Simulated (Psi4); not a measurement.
**NF3 (nitrogen trifluoride): SVWN5/cc-pVTZ**

What is the vertical ionisation energy of NF3 (nitrogen trifluoride) at SVWN5/cc-pVTZ? 

The results are computed with Psi4 1.11.

**The experiment to reproduce.**

From NIST CCCBDB, for the gas: dipole moment 0.23 D.

The runs below are set against these values where they give the same quantity.

### Step 1. The molecule

NF3: 4 atoms, total charge 0, spin state singlet. SMILES: `FN(F)F`. Geometry: relaxed at PBE0-D4/def2-TZVP.

Bond lengths: F1–N2 1.360 Å, N2–F3 1.360 Å, N2–F4 1.360 Å. Angles: F1–N2–F3 102.1°, F1–N2–F4 102.1°, F3–N2–F4 102.1°.

### Step 2. A single-point energy at SVWN5/cc-pVTZ

Input file calc.py:

```python
import psi4

psi4.set_memory(2200000000)
psi4.set_num_threads(1)
psi4.core.set_output_file('output.dat', False)

mol = psi4.geometry("""
0 1
F      1.16031074     0.00064251     2.01620549
N      0.66786701    -0.14012319    -0.50313958
F     -1.20239494    -1.90199045    -0.59004809
F     -0.62578281     2.04149003    -0.92301783
units bohr
symmetry c1
""")

options = {'basis': 'cc-pVTZ', 'puream': True, 'e_convergence': 1e-09, 'd_convergence': 1e-08, 'scf_type': 'pk', 'dft_radial_points': 99, 'dft_spherical_points': 590}
psi4.set_options(options)

E, wfn = psi4.energy("scf", dft_functional={"name": "SVWN5", "x_functionals": {"LDA_X": {}}, "c_functionals": {"LDA_C_VWN": {}}}, molecule=mol, return_wfn=True)
psi4.oeprop(wfn, "MULLIKEN_CHARGES", "DIPOLE", "MAYER_INDICES", title="SCF")
print(f'scf energy: {E:.10f} Eh')
```

On the command line:

```sh
$ python calc.py
```

output.dat:

```text
[...]
  Running in c1 symmetry.
[...]
  Nuclear repulsion =  134.276059561418833
[...]
  Multiplicity = 1
[...]
  Nalpha       = 17
  Nbeta        = 17
[...]
    Number of basis functions: 120
[...]
   @RKS iter   1:  -351.88838601342792   -1.18031e-01   3.49009e-03 ADIIS/DIIS
[...]
   @RKS iter  10:  -351.93270276346738   -7.90124e-12   4.08149e-09 DIIS
[...]
    Orbital Energies [Eh]
    ---------------------
    Doubly Occupied:
       1A    -24.167689     2A    -24.167673     3A    -24.167666
       4A    -14.145971     5A     -1.282345     6A     -1.146548
       7A     -1.146539     8A     -0.752834     9A     -0.592517
      10A     -0.592514    11A     -0.531333    12A     -0.442528
      13A     -0.442523    14A     -0.396519    15A     -0.396516
      16A     -0.379153    17A     -0.306451
[...]
  @RKS Final Energy:  -351.93270276346738
   => Energetics <=
    Nuclear Repulsion Energy =            134.2760595614188333
    One-Electron Energy =                -757.9545496097562136
    Two-Electron Energy =                 307.4686130284122783
    DFT Exchange-Correlation Energy =     -35.7228257435422591
    Empirical Dispersion Energy =           0.0000000000000000
    VV10 Nonlocal Energy =                  0.0000000000000000
    Total Energy =                       -351.9327027634673755
[...]
 Multipole Moments:
 ------------------------------------------------------------------------------------
     Multipole            Electronic (a.u.)      Nuclear  (a.u.)        Total (a.u.)
 ------------------------------------------------------------------------------------
 L = 1.  Multiply by 2.5417464519 to convert [e a0] to [Debye]
 Dipole X            :         -0.2594511            0.2619290            0.0024779
 Dipole Y            :          0.0544937           -0.0549564           -0.0004627
 Dipole Z            :          0.1954706           -0.1973249           -0.0018544
 Magnitude           :                                                    0.0031293
[...]
  Mulliken Charges: (a.u.)
   Center  Symbol    Alpha    Beta     Spin     Total
       1     F     4.54054  4.54054  0.00000 -0.08108
       2     N     3.37837  3.37837  0.00000  0.24325
       3     F     4.54055  4.54055  0.00000 -0.08110
       4     F     4.54054  4.54054  0.00000 -0.08107
   Total alpha = 17.00000, Total beta = 17.00000, Total charge =  0.00000
  Mayer Bond Indices:
[...]
```

Standard output:

```text
scf energy: -351.9327027635 Eh
```

It took 8.1 s on 1 thread of Intel Xeon 6975P-C (Granite Rapids), shared host; peak memory 0.71 GiB.

### Step 3. The doublet cation: energy and gradient at USVWN5/cc-pVTZ

Input file calc.dat:

```
memory 2.2 GB

molecule {
  1 2
  F
  N 1 1.36045
  F 2 1.36047 1 102.12203
  F 2 1.360435 1 102.12067 3 105.41318
  symmetry c1
  no_reorient
  no_com
}

set basis cc-pVTZ
set reference uks
set puream true
set e_convergence 1e-09
set d_convergence 1e-08
set scf_type pk
set dft_radial_points 99
set dft_spherical_points 590
set maxiter 100

gradient('scf', dft_functional={"name": "SVWN5", "x_functionals": {"LDA_X": {}}, "c_functionals": {"LDA_C_VWN": {}}})
print_variables()
```

On the command line:

```sh
$ psi4 -n 1 calc.dat calc.out
```

calc.out:

```text
[...]
  Running in c1 symmetry.
[...]
  Nuclear repulsion =  134.276060384966172
[...]
  Multiplicity = 2
[...]
  Nalpha       = 17
  Nbeta        = 16
[...]
    Number of basis functions: 120
[...]
   @UKS iter   1:  -351.38388110767005    3.86474e-01   3.74958e-03 DIIS/ADIIS
[...]
   @UKS iter  13:  -351.45209167079457   -1.42109e-12   2.49579e-09 DIIS
[...]
   @S^2 Observed:                7.513559277E-01
[...]
    Orbital Energies [Eh]
    ---------------------
    Alpha Occupied:
       1A    -24.539064     2A    -24.539047     3A    -24.539042
       4A    -14.569843     5A     -1.638337     6A     -1.498323
       7A     -1.498315     8A     -1.107831     9A     -0.943829
      10A     -0.943827    11A     -0.900477    12A     -0.781874
      13A     -0.781871    14A     -0.736298    15A     -0.736296
      16A     -0.715084    17A     -0.697454
    Alpha Virtual:
      18A     -0.408241    19A     -0.408231    20A     -0.381017
      21A      0.061674    22A      0.061675    23A      0.076365
      24A      0.116469    25A      0.327240    26A      0.327240
[...]
  @UKS Final Energy:  -351.45209167079457
   => Energetics <=
    Nuclear Repulsion Energy =            134.2760603849661720
    One-Electron Energy =                -746.0116023349582974
    Two-Electron Energy =                 295.5113265629537409
    DFT Exchange-Correlation Energy =     -35.2278762837561814
    Empirical Dispersion Energy =           0.0000000000000000
    VV10 Nonlocal Energy =                  0.0000000000000000
    Total Energy =                       -351.4520916707945730
[...]
 Multipole Moments:
 ------------------------------------------------------------------------------------
     Multipole            Electronic (a.u.)      Nuclear  (a.u.)        Total (a.u.)
 ------------------------------------------------------------------------------------
 L = 1.  Multiply by 2.5417464519 to convert [e a0] to [Debye]
 Dipole X            :          0.0078176           -0.2375810           -0.2297634
 Dipole Y            :         -0.0059197            0.1809501            0.1750304
 Dipole Z            :         -0.0048094            0.1462069            0.1413976
 Magnitude           :                                                    0.3215900
[...]
  -Total Gradient:
     Atom            X                  Y                   Z
    ------   -----------------  -----------------  -----------------
       1        0.030681340302    -0.023364137889    -0.035756806408
       2       -0.107973236679     0.082240000782     0.066445774512
       3        0.030703248722    -0.039873056893    -0.015330959593
       4        0.046583496087    -0.018980709536    -0.015337934584
[...]
```

It took 24 s on 1 thread of Intel Xeon 6975P-C (Granite Rapids), shared host; peak memory 0.71 GiB.

### Step 4. What came out

At SVWN5/cc-pVTZ:

```
                                          quantity          value
                         singlet NF3: total energy  -351.93270 Eh
                        singlet NF3: dipole moment         0.01 D
                          singlet NF3: HOMO energy       -8.34 eV
                          singlet NF3: LUMO energy       -0.89 eV
                        singlet NF3: HOMO–LUMO gap        7.45 eV
                      doublet cation: total energy  -351.45209 Eh
doublet cation: HOMO energy (highest over α and β)      -18.98 eV
 doublet cation: LUMO energy (lowest over α and β)      -17.80 eV
                              doublet cation: ⟨S²⟩          0.751
          doublet cation: largest force on an atom     7.771 eV/Å
vertical ionisation energy (to the doublet cation)      13.078 eV
```

What this shows: Removing an electron at fixed nuclei costs 13.08 eV (1262 kJ/mol). −ε(HOMO) before ionisation, 8.34 eV, is 4.74 eV below this ionisation energy. Mulliken charges (singlet NF3) run from -0.08 on F3 to +0.24 on N2. At SVWN5/cc-pVTZ: The measured dipole moment is 0.23 D (NIST CCCBDB); the computed value is 0.22 D (97 %) too low.
